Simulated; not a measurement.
**C4H7Cl: single points with varied inputs**

Aim: run C4H7Cl under a spread of inputs, and see what each costs and gives.

The runs use an electronic-structure code, Gaussian basis; the settings change from run to run.

**1. The molecule**

The structure was relaxed beforehand with PBE0-D4/def2-TZVP.

SMILES `CC/C=C\Cl`, 12 atoms, charge 0, spin multiplicity 1.

Atoms are counted from 1 here; the program's logs count them from 0.

Bond lengths: C1–C2 1.525 Å, C1–H6 1.092 Å, C1–H7 1.092 Å, C1–H8 1.093 Å, C2–C3 1.488 Å, C2–H9 1.096 Å, C2–H10 1.092 Å, C3–C4 1.324 Å, C3–H11 1.088 Å, C4–Cl5 1.726 Å, C4–H12 1.082 Å. Angles: C2–C1–H6 110.8°, C2–C1–H7 110.9°, C2–C1–H8 111.3°, H6–C1–H7 108.1°, H6–C1–H8 107.8°, H7–C1–H8 107.8°, C1–C2–C3 112.1°, C1–C2–H9 109.1°, C1–C2–H10 110.2°, C3–C2–H9 108.7°, C3–C2–H10 109.8°, H9–C2–H10 106.8°, C2–C3–C4 127.6°, C2–C3–H11 116.9°, C4–C3–H11 115.4°, C3–C4–Cl5 124.3°, C3–C4–H12 123.1°, Cl5–C4–H12 112.7°.

**2. PBE-QIDH/ANO-RCC-VTZP**

Options: multiplicity 3, atoms shaken by 0.08 Å, the search for lower states set to light.

The input, in.yaml:

```yaml
crystal:
  periodic: [false, false, false]
  atoms:
    - {symbol: C, position_ang: [-1.272026, -0.340374, -0.803188]}
    - {symbol: C, position_ang: [-0.341699, -0.429899, 0.330107]}
    - {symbol: C, position_ang: [1.022443, -0.035101, 0.069138]}
    - {symbol: C, position_ang: [1.559492, 0.974473, 0.531760]}
    - {symbol: Cl, position_ang: [0.950914, 2.229132, 1.844361]}
    - {symbol: H, position_ang: [-1.421099, 0.589687, -1.163593]}
    - {symbol: H, position_ang: [-2.362519, -0.764505, -0.633969]}
    - {symbol: H, position_ang: [-0.866191, -1.202196, -1.515999]}
    - {symbol: H, position_ang: [-0.233771, -1.660817, 0.881427]}
    - {symbol: H, position_ang: [-0.706964, 0.183653, 1.180149]}
    - {symbol: H, position_ang: [1.535352, -0.497283, -0.739423]}
    - {symbol: H, position_ang: [2.493774, 1.443359, 0.065088]}
basis:
  gaussian: {orbitals: ANO-RCC-VTZP}
magnetization: {spin_polarized: true, initial_magnetization: 2}
hamiltonian: {xc: {name: PBE-QIDH}}
scf: {lower_state_search: light}
```

Command:

```console
$ dft run in.yaml --threads 4 --pin off --events-out ev --progress --plain --max-ram 10444MiB
```

Log:

```text
Functional definition: PBE-QIDH
  name "PBE-QIDH"
  cite "Brémond, Sancho-García, Pérez-Jiménez & Adamo, J. Chem. Phys. 141, 031101 (2014) doi:10.1063/1.4890314"
  cite "Perdew, Burke & Ernzerhof, Phys. Rev. Lett. 77, 3865 (1996) doi:10.1103/PhysRevLett.77.3865"
  parameter a = 3^(-1/3)
  parameter c = 1/3
  exchange = (1 - a)*pbe_x + a*exact_x
  correlation = (1 - c)*pbe_c + c*(mp2_os + mp2_ss)
1457 factors; integrals over basis functions are off by at most 9.9e-4 eV
mean field evaluation 1: about -16792.7893 eV, gradient 3.1e1 eV
mean field evaluation 2: about -16792.8976 eV, gradient 3.1e1 eV
mean field evaluation 4: about -16797.9756 eV, gradient 4.3e0 eV
mean field evaluation 8: about -16798.1324 eV, gradient 5.7e-1 eV
mean field evaluation 16: about -16798.1427 eV, gradient 4.8e-2 eV
mean field evaluation 32: about -16798.6352 eV, gradient 2.2e-6 eV
mean field -16798.63519735 eV, -617.3384569788 hartree, gradient 2.6e-6 eV, S^2 2.023731; 2 other end points of the search recorded, 0 dependent functions left out
9 core orbitals not correlated: weight in the atoms' cores, before any rotation towards them, 1.000 or more for the frozen orbitals, at most 0.000 for the correlated occupied ones
reference -16798.63522258 eV, -617.3384579060 hartree; 16, 14 occupied and 227, 229 virtual orbitals, 1457 factors
second order -25.73141398 eV of doubles, -0.00000000 eV of singles
Total energy: -16807.21236058 eV, -617.6536619134 hartree
Relativity: scalar
```

Wall time 32 s (4 threads of Arm Neoverse V1, shared host); peak memory 0.99 GiB.

⟨S²⟩ 2.024.

**3. PBE-QIDH/def2-SVP**

This run has atoms shaken by 0.15 Å.

The input, in.yaml:

```yaml
crystal:
  periodic: [false, false, false]
  atoms:
    - {symbol: C, position_ang: [-1.198397, -0.388565, -0.600720]}
    - {symbol: C, position_ang: [-0.472502, -0.300160, 0.427205]}
    - {symbol: C, position_ang: [1.045657, -0.168930, 0.088081]}
    - {symbol: C, position_ang: [1.583125, 0.970001, 0.423946]}
    - {symbol: Cl, position_ang: [1.200947, 2.032354, 1.771818]}
    - {symbol: H, position_ang: [-1.414991, 0.474673, -1.122225]}
    - {symbol: H, position_ang: [-1.982509, -0.842775, -0.977816]}
    - {symbol: H, position_ang: [-1.036844, -1.211132, -1.714856]}
    - {symbol: H, position_ang: [-0.420223, -1.615893, 0.582155]}
    - {symbol: H, position_ang: [-0.707569, 0.002769, 1.226761]}
    - {symbol: H, position_ang: [1.576971, -0.645808, -0.927463]}
    - {symbol: H, position_ang: [2.625795, 1.336326, 0.149601]}
basis:
  gaussian: {orbitals: def2-SVP}
hamiltonian: {xc: {name: PBE-QIDH}}
output: {forces: true}
```

Launched as before.

Log (excerpt; [...] marks lines left out):

```text
Functional definition: PBE-QIDH
  name "PBE-QIDH"
  cite "Brémond, Sancho-García, Pérez-Jiménez & Adamo, J. Chem. Phys. 141, 031101 (2014) doi:10.1063/1.4890314"
  cite "Perdew, Burke & Ernzerhof, Phys. Rev. Lett. 77, 3865 (1996) doi:10.1103/PhysRevLett.77.3865"
[...]
1105 factors; integrals over basis functions are off by at most 1.2e-3 eV
[...]
mean field -16748.43543977 eV, -615.4936499144 hartree, gradient 5.0e-6 eV, S^2 0.000000; 0 other end points of the search recorded, 0 dependent functions left out
9 core orbitals not correlated: weight in the atoms' cores, before any rotation towards them, 1.000 or more for the frozen orbitals, at most 0.000 for the correlated occupied ones
reference -16748.43544985 eV, -615.4936502847 hartree; 15, 15 occupied and 85, 85 virtual orbitals, 1105 factors
second order -21.97922195 eV of doubles, -0.00000000 eV of singles
[...]
Atom 2 at     1.045657    -0.168930     0.088081 Å, force    -1.557787     0.064408    -3.244820 eV/Å
Atom 3 at     1.583125     0.970001     0.423946 Å, force     4.550312     2.706340     1.474339 eV/Å
Atom 4 at     1.200947     2.032354     1.771818 Å, force    -0.819417    -0.421579    -0.391616 eV/Å
Atom 5 at    -1.414991     0.474673    -1.122225 Å, force     0.182391     3.051447    -1.535254 eV/Å
Atom 6 at    -1.982509    -0.842775    -0.977816 Å, force    -6.487579    -3.058790     1.537687 eV/Å
Atom 7 at    -1.036844    -1.211132    -1.714856 Å, force     2.094532     2.133132     2.574107 eV/Å
Atom 8 at    -0.420223    -1.615893     0.582155 Å, force    -0.107538     3.242395     0.931895 eV/Å
Atom 9 at    -0.707569     0.002769     1.226761 Å, force    -3.719497     5.357474    11.962231 eV/Å
Atom 10 at     1.576971    -0.645808    -0.927463 Å, force    -1.937606     0.831020     3.140334 eV/Å
Atom 11 at     2.625795     1.336326     0.149601 Å, force    -1.431819    -0.943942    -0.286640 eV/Å
Dipole moment:    -0.056349    -0.206754    -0.267044 e Å
```

It took 4.3 s on 4 threads of Arm Neoverse V1, shared host.

Largest force 18.796 eV/Å, dipole 1.64 D.

**4. r2SCANh/def2-SVPD**

The input, in.yaml:

```yaml
crystal:
  periodic: [false, false, false]
  atoms:
    - {symbol: C, position_ang: [-1.317426, -0.514490, -0.826155]}
    - {symbol: C, position_ang: [-0.404184, -0.495719, 0.395237]}
    - {symbol: C, position_ang: [0.963771, -0.012111, 0.063507]}
    - {symbol: C, position_ang: [1.579385, 1.059851, 0.538278]}
    - {symbol: Cl, position_ang: [0.895282, 2.140240, 1.697653]}
    - {symbol: H, position_ang: [-1.446653, 0.491816, -1.230209]}
    - {symbol: H, position_ang: [-2.303511, -0.906521, -0.568456]}
    - {symbol: H, position_ang: [-0.904710, -1.142083, -1.620319]}
    - {symbol: H, position_ang: [-0.328244, -1.510594, 0.803011]}
    - {symbol: H, position_ang: [-0.836426, 0.128120, 1.179916]}
    - {symbol: H, position_ang: [1.526778, -0.589221, -0.667499]}
    - {symbol: H, position_ang: [2.575958, 1.350719, 0.235026]}
basis:
  gaussian: {orbitals: def2-SVPD}
hamiltonian: {xc: {name: r2SCANh}}
```

Same command.

Log (excerpt; [...] marks lines left out):

```text
Functional definition: r2SCANh
  name "r2SCANh"
  cite "Bursch, Neugebauer, Ehlert & Grimme, J. Chem. Phys. 156, 134105 (2022) doi:10.1063/5.0086040"
  cite "Furness, Kaplan, Ning, Perdew & Sun, J. Phys. Chem. Lett. 11, 8208 (2020) doi:10.1021/acs.jpclett.0c02405"
  cite "Furness, Kaplan, Ning, Perdew & Sun, J. Phys. Chem. Lett. 11, 9248 (2020) doi:10.1021/acs.jpclett.0c03077"
  parent r2scan
[...]
1400 factors; their error is unknown
[...]
mean field -16774.06320656 eV, -616.4354529726 hartree, gradient 1.6e-5 eV, S^2 0.000000; 0 other end points of the search recorded, 0 dependent functions left out
reference -16774.06322153 eV, -616.4354535229 hartree; 24, 24 occupied and 139, 139 virtual orbitals, 1400 factors
Total energy: -16774.06322153 eV, -616.4354535229 hartree
```

It took 3.7 s on 4 threads of Arm Neoverse V1, shared host.

**5. RPA/x2c-TZVPPall**

This run has coordinates scaled by 1.12, relativity set to scalar, high accuracy.

The input, in.yaml:

```yaml
crystal:
  periodic: [false, false, false]
  atoms:
    - {symbol: C, position_ang: [-1.475517, -0.576229, -0.925293]}
    - {symbol: C, position_ang: [-0.452687, -0.555205, 0.442665]}
    - {symbol: C, position_ang: [1.079423, -0.013564, 0.071127]}
    - {symbol: C, position_ang: [1.768911, 1.187033, 0.602872]}
    - {symbol: Cl, position_ang: [1.002715, 2.397069, 1.901371]}
    - {symbol: H, position_ang: [-1.620251, 0.550834, -1.377834]}
    - {symbol: H, position_ang: [-2.579932, -1.015303, -0.636671]}
    - {symbol: H, position_ang: [-1.013275, -1.279132, -1.814757]}
    - {symbol: H, position_ang: [-0.367633, -1.691866, 0.899372]}
    - {symbol: H, position_ang: [-0.936797, 0.143494, 1.321505]}
    - {symbol: H, position_ang: [1.709991, -0.659927, -0.747598]}
    - {symbol: H, position_ang: [2.885072, 1.512805, 0.263229]}
basis:
  gaussian: {orbitals: x2c-TZVPPall}
hamiltonian: {xc: {name: r2SCAN}, pseudopotentials: {relativity: scalar}}
correlation: {method: rpa}
accuracy: high
```

The command is unchanged.

Log (excerpt; [...] marks lines left out):

```text
Functional definition: r2SCAN
  name "r2SCAN"
  cite "Furness, Kaplan, Ning, Perdew & Sun, J. Phys. Chem. Lett. 11, 8208 (2020) doi:10.1021/acs.jpclett.0c02405"
  cite "Furness, Kaplan, Ning, Perdew & Sun, J. Phys. Chem. Lett. 11, 9248 (2020) doi:10.1021/acs.jpclett.0c03077"
  parent r2scan
[...]
4682 factors; integrals over basis functions are off by at most 2.1e-8 eV
[...]
mean field -16819.82806260 eV, -618.1172804118 hartree, gradient 4.0e-8 eV, S^2 0.000000; 0 other end points of the search recorded, 0 dependent functions left out
9 core orbitals not correlated: weight in the atoms' cores, before any rotation towards them, 1.000 or more for the frozen orbitals, at most 0.000 for the correlated occupied ones
reference -16772.56486879 eV, -616.3803900753 hartree; 15, 15 occupied and 240, 240 virtual orbitals, 4682 factors
Total energy: -16811.17632797 eV, -617.7993350282 hartree
Relativity: scalar
```

It took 47 s on 4 threads of Arm Neoverse V1, shared host; peak memory 2.5 GiB.

**6. LC-wPBE/x2c-TZVPPall**

This run has atoms shaken by 0.03 Å, a grid of angular degree 47.

The input, in.yaml:

```yaml
crystal:
  periodic: [false, false, false]
  atoms:
    - {symbol: C, position_ang: [-1.284020, -0.544157, -0.771252]}
    - {symbol: C, position_ang: [-0.439291, -0.499513, 0.353090]}
    - {symbol: C, position_ang: [0.961604, -0.046292, 0.050061]}
    - {symbol: C, position_ang: [1.600574, 1.136330, 0.593097]}
    - {symbol: Cl, position_ang: [0.925057, 2.150281, 1.661025]}
    - {symbol: H, position_ang: [-1.432848, 0.527589, -1.257053]}
    - {symbol: H, position_ang: [-2.292755, -0.839877, -0.564594]}
    - {symbol: H, position_ang: [-0.908360, -1.185784, -1.619386]}
    - {symbol: H, position_ang: [-0.269410, -1.488781, 0.855023]}
    - {symbol: H, position_ang: [-0.862158, 0.116934, 1.181166]}
    - {symbol: H, position_ang: [1.529899, -0.558490, -0.651574]}
    - {symbol: H, position_ang: [2.554754, 1.325290, 0.334541]}
basis:
  gaussian: {orbitals: x2c-TZVPPall, final_grid: {core_spheres: 20, valence_spheres: 16, degree: 47}}
hamiltonian: {xc: {name: LC-wPBE}}
```

The command is unchanged.

Log (excerpt; [...] marks lines left out):

```text
Functional definition: LC-wPBE
  name "LC-wPBE"
  cite "Vydrov & Scuseria, J. Chem. Phys. 125, 234109 (2006) doi:10.1063/1.2409292"
  cite "Heyd & Scuseria, J. Chem. Phys. 120, 7274 (2004) doi:10.1063/1.1668634"
  cite "Ernzerhof & Perdew, J. Chem. Phys. 109, 3313 (1998) doi:10.1063/1.476928"
  cite "Perdew, Burke & Ernzerhof, Phys. Rev. Lett. 77, 3865 (1996) doi:10.1103/PhysRevLett.77.3865"
  parent pbe
[...]
1430 factors; their error is unknown
418 factors; integrals over basis functions are off by at most 2.0e-5 eV
[...]
mean field -16819.52644093 eV, -618.1061960198 hartree, gradient 2.9e-5 eV, S^2 0.000000; 0 other end points of the search recorded, 0 dependent functions left out
reference -16819.52644094 eV, -618.1061960200 hartree; 24, 24 occupied and 240, 240 virtual orbitals, 1430 factors
Total energy: -16819.52644094 eV, -618.1061960200 hartree
Relativity: scalar
```

It took 4.4 s on 4 threads of Arm Neoverse V1, shared host.

**7. r2SCAN0/6-31G***

Set apart from the defaults: atoms shaken by 0.03 Å.

The input, in.yaml:

```yaml
crystal:
  periodic: [false, false, false]
  atoms:
    - {symbol: C, position_ang: [-1.373163, -0.530311, -0.851447]}
    - {symbol: C, position_ang: [-0.407467, -0.511300, 0.342437]}
    - {symbol: C, position_ang: [1.011905, -0.005545, 0.013197]}
    - {symbol: C, position_ang: [1.566748, 1.115417, 0.485282]}
    - {symbol: Cl, position_ang: [0.907199, 2.185129, 1.695498]}
    - {symbol: H, position_ang: [-1.475883, 0.501715, -1.207969]}
    - {symbol: H, position_ang: [-2.270107, -0.861299, -0.568873]}
    - {symbol: H, position_ang: [-0.925745, -1.170246, -1.593543]}
    - {symbol: H, position_ang: [-0.368265, -1.559488, 0.825194]}
    - {symbol: H, position_ang: [-0.832576, 0.124509, 1.187030]}
    - {symbol: H, position_ang: [1.558999, -0.582925, -0.657858]}
    - {symbol: H, position_ang: [2.563472, 1.350477, 0.273003]}
basis:
  gaussian: {orbitals: "6-31G*"}
hamiltonian: {xc: {name: r2SCAN0}}
```

The command is unchanged.

Log (excerpt; [...] marks lines left out):

```text
Functional definition: r2SCAN0
  name "r2SCAN0"
  cite "Bursch, Neugebauer, Ehlert & Grimme, J. Chem. Phys. 156, 134105 (2022) doi:10.1063/5.0086040"
  cite "Furness, Kaplan, Ning, Perdew & Sun, J. Phys. Chem. Lett. 11, 8208 (2020) doi:10.1021/acs.jpclett.0c02405"
  cite "Furness, Kaplan, Ning, Perdew & Sun, J. Phys. Chem. Lett. 11, 9248 (2020) doi:10.1021/acs.jpclett.0c03077"
  parent r2scan
[...]
967 factors; integrals over basis functions are off by at most 6.9e-4 eV
[...]
mean field -16779.44214129 eV, -616.6331251779 hartree, gradient 1.0e-5 eV, S^2 0.000000; 0 other end points of the search recorded, 0 dependent functions left out
reference -16779.44214720 eV, -616.6331253952 hartree; 24, 24 occupied and 69, 69 virtual orbitals, 967 factors
Total energy: -16779.44214720 eV, -616.6331253952 hartree
```

It took 2.1 s on 4 threads of Arm Neoverse V1, shared host.

**8. r2SCAN0/aug-cc-pVTZ**

Set apart from the defaults: atoms shaken by 0.03 Å, D3(BJ) with three-body dispersion, the search for lower states set to full.

The input, in.yaml:

```yaml
crystal:
  periodic: [false, false, false]
  atoms:
    - {symbol: C, position_ang: [-1.331111, -0.501863, -0.809100]}
    - {symbol: C, position_ang: [-0.384656, -0.509885, 0.429427]}
    - {symbol: C, position_ang: [1.013492, 0.017636, 0.076491]}
    - {symbol: C, position_ang: [1.570696, 1.055726, 0.489811]}
    - {symbol: Cl, position_ang: [0.902142, 2.121144, 1.689716]}
    - {symbol: H, position_ang: [-1.463802, 0.512745, -1.216961]}
    - {symbol: H, position_ang: [-2.318790, -0.905748, -0.543808]}
    - {symbol: H, position_ang: [-0.879208, -1.157360, -1.602851]}
    - {symbol: H, position_ang: [-0.326522, -1.526395, 0.800846]}
    - {symbol: H, position_ang: [-0.814138, 0.143888, 1.178691]}
    - {symbol: H, position_ang: [1.517121, -0.556557, -0.701905]}
    - {symbol: H, position_ang: [2.604584, 1.298097, 0.280591]}
basis:
  gaussian: {orbitals: aug-cc-pVTZ}
hamiltonian: {xc: {name: r2SCAN0}, dispersion: d3bjatm}
scf: {lower_state_search: full}
```

The command is unchanged.

Log (excerpt; [...] marks lines left out):

```text
Functional definition: r2SCAN0
  name "r2SCAN0"
  cite "Bursch, Neugebauer, Ehlert & Grimme, J. Chem. Phys. 156, 134105 (2022) doi:10.1063/5.0086040"
  cite "Furness, Kaplan, Ning, Perdew & Sun, J. Phys. Chem. Lett. 11, 8208 (2020) doi:10.1021/acs.jpclett.0c02405"
  cite "Furness, Kaplan, Ning, Perdew & Sun, J. Phys. Chem. Lett. 11, 9248 (2020) doi:10.1021/acs.jpclett.0c03077"
  parent r2scan
[...]
1612 factors; their error is unknown
[...]
mean field -16782.28771761 eV, -616.7376981790 hartree, gradient 1.9e-5 eV, S^2 0.000000; 0 other end points of the search recorded, 0 dependent functions left out
reference -16782.28773645 eV, -616.7376988713 hartree; 24, 24 occupied and 371, 371 virtual orbitals, 1612 factors
Total energy: -16782.37119773 eV, -616.7407660168 hartree
```

Run time: 13 s. Hardware: 4 threads of Arm Neoverse V1, shared host; peak memory 1.1 GiB.

**9. B2PLYP/6-31G**

Options: a point charge of 0.50 e beside it.

The input, in.yaml:

```yaml
crystal:
  periodic: [false, false, false]
  atoms:
    - {symbol: C, position_ang: [-1.317426, -0.514490, -0.826155]}
    - {symbol: C, position_ang: [-0.404184, -0.495719, 0.395237]}
    - {symbol: C, position_ang: [0.963771, -0.012111, 0.063507]}
    - {symbol: C, position_ang: [1.579385, 1.059851, 0.538278]}
    - {symbol: Cl, position_ang: [0.895282, 2.140240, 1.697653]}
    - {symbol: H, position_ang: [-1.446653, 0.491816, -1.230209]}
    - {symbol: H, position_ang: [-2.303511, -0.906521, -0.568456]}
    - {symbol: H, position_ang: [-0.904710, -1.142083, -1.620319]}
    - {symbol: H, position_ang: [-0.328244, -1.510594, 0.803011]}
    - {symbol: H, position_ang: [-0.836426, 0.128120, 1.179916]}
    - {symbol: H, position_ang: [1.526778, -0.589221, -0.667499]}
    - {symbol: H, position_ang: [2.575958, 1.350719, 0.235026]}
basis:
  gaussian: {orbitals: 6-31G, point_charges: [{charge: 0.50, position_ang: [6.454, -0.495, -0.950]}]}
hamiltonian: {xc: {name: B2PLYP}}
```

Same command.

Log (excerpt; [...] marks lines left out):

```text
Functional definition: B2PLYP
  name "B2PLYP"
  cite "Grimme, J. Chem. Phys. 124, 034108 (2006) doi:10.1063/1.2148954"
  cite "Becke, Phys. Rev. A 38, 3098 (1988) doi:10.1103/PhysRevA.38.3098"
  cite "Lee, Yang & Parr, Phys. Rev. B 37, 785 (1988) doi:10.1103/PhysRevB.37.785"
[...]
873 factors; integrals over basis functions are off by at most 2.1e-4 eV
[...]
mean field -16766.75653419 eV, -616.1669377157 hartree, gradient 1.8e-6 eV, S^2 0.000000; 0 other end points of the search recorded, 0 dependent functions left out
9 core orbitals not correlated: weight in the atoms' cores, before any rotation towards them, 1.000 or more for the frozen orbitals, at most 0.000 for the correlated occupied ones
reference -16766.75666600 eV, -616.1669425596 hartree; 15, 15 occupied and 39, 39 virtual orbitals, 873 factors
second order -13.69421045 eV of doubles, -0.00000000 eV of singles
Total energy: -16770.45410282 eV, -616.3028208565 hartree
```

Wall time 1.1 s (4 threads of Arm Neoverse V1, shared host).

**10. LC-wPBE/x2c-TZVPPall**

Options: charge -1, multiplicity 2.

in.yaml, as its differences from that of step 9:

```diff
@@ -16,3 +16,6 @@
 basis:
-  gaussian: {orbitals: 6-31G, point_charges: [{charge: 0.50, position_ang: [6.454, -0.495, -0.950]}]}
-hamiltonian: {xc: {name: B2PLYP}}
+  gaussian: {orbitals: x2c-TZVPPall}
+total_charge: -1
+magnetization: {spin_polarized: true, initial_magnetization: 1}
+hamiltonian: {xc: {name: LC-wPBE}}
+output: {forces: true}
```

Same command.

Log (excerpt; [...] marks lines left out):

```text
Functional definition: LC-wPBE
  name "LC-wPBE"
  cite "Vydrov & Scuseria, J. Chem. Phys. 125, 234109 (2006) doi:10.1063/1.2409292"
  cite "Heyd & Scuseria, J. Chem. Phys. 120, 7274 (2004) doi:10.1063/1.1668634"
  cite "Ernzerhof & Perdew, J. Chem. Phys. 109, 3313 (1998) doi:10.1063/1.476928"
  cite "Perdew, Burke & Ernzerhof, Phys. Rev. Lett. 77, 3865 (1996) doi:10.1103/PhysRevLett.77.3865"
  parent pbe
[...]
1430 factors; their error is unknown
418 factors; integrals over basis functions are off by at most 2.1e-5 eV
[...]
mean field -16818.75436897 eV, -618.0778228983 hartree, gradient 2.2e-5 eV, S^2 0.755504; 2 other end points of the search recorded, 0 dependent functions left out
[...]
reference -16818.75436897 eV, -618.0778228986 hartree; 25, 24 occupied and 239, 240 virtual orbitals, 1430 factors
Total energy: -16818.75436897 eV, -618.0778228986 hartree
Relativity: scalar
[...]
Atom 2 at     0.963771    -0.012111     0.063507 Å, force    -2.300919    -3.732148    -1.782089 eV/Å
Atom 3 at     1.579385     1.059851     0.538278 Å, force     3.055525     3.651025     1.291775 eV/Å
Atom 4 at     0.895282     2.140240     1.697653 Å, force    -0.374327     0.456298     0.455980 eV/Å
Atom 5 at    -1.446653     0.491816    -1.230209 Å, force     0.091444    -0.015089     0.033240 eV/Å
Atom 6 at    -2.303511    -0.906521    -0.568456 Å, force    -0.340773    -0.146188    -0.042772 eV/Å
Atom 7 at    -0.904710    -1.142083    -1.620319 Å, force     0.056583     0.049592     0.068260 eV/Å
Atom 8 at    -0.328244    -1.510594     0.803011 Å, force    -0.430278    -0.337849     0.132582 eV/Å
Atom 9 at    -0.836426     0.128120     1.179916 Å, force    -0.047838     0.005213    -0.018129 eV/Å
Atom 10 at     1.526778    -0.589221    -0.667499 Å, force    -0.105146    -0.110606     0.004567 eV/Å
Atom 11 at     2.575958     1.350719     0.235026 Å, force    -0.063073     0.117035     0.130712 eV/Å
Dipole moment:    -0.365341    -0.048876    -0.018603 e Å
```

It took 9 s on 4 threads of Arm Neoverse V1, shared host; peak memory 0.61 GiB.

Largest force 4.933 eV/Å, ⟨S²⟩ 0.756.

**11. All runs side by side**

| level | charge | multiplicity | geometry | functions | energy (eV) | time |
| --- | --- | --- | --- | --- | --- | --- |
| PBE-QIDH/ANO-RCC-VTZP | 0 | 3 | shaken | 252 | -16807.212 | 32 s |
| PBE-QIDH/def2-SVP | 0 | 1 | shaken | 109 | -16755.762 | 4.3 s |
| r2SCANh/def2-SVPD | 0 | 1 | relaxed | 163 | -16774.063 | 3.7 s |
| RPA/x2c-TZVPPall | 0 | 1 | scaled | 264 | -16811.176 | 47 s |
| LC-wPBE/x2c-TZVPPall | 0 | 1 | shaken | 264 | -16819.526 | 4.4 s |
| r2SCAN0/6-31G* | 0 | 1 | shaken | 88 | -16779.442 | 2.1 s |
| r2SCAN0/aug-cc-pVTZ | 0 | 1 | shaken | 395 | -16782.371 | 13 s |
| B2PLYP/6-31G | 0 | 1 | relaxed, point charge |  | -16770.454 | 1.1 s |
| LC-wPBE/x2c-TZVPPall | -1 | 2 | relaxed | 264 | -16818.754 | 9 s |

**12. Results**

| quantity | value |
| --- | --- |
| runs | 9 |
| quickest | B2PLYP/6-31G, 1.1 s |
| slowest | RPA/x2c-TZVPPall, 47 s |

The runs differ in state or geometry as well as level, so their energies can't be set against each other. RPA/x2c-TZVPPall took 45 times as long as B2PLYP/6-31G.
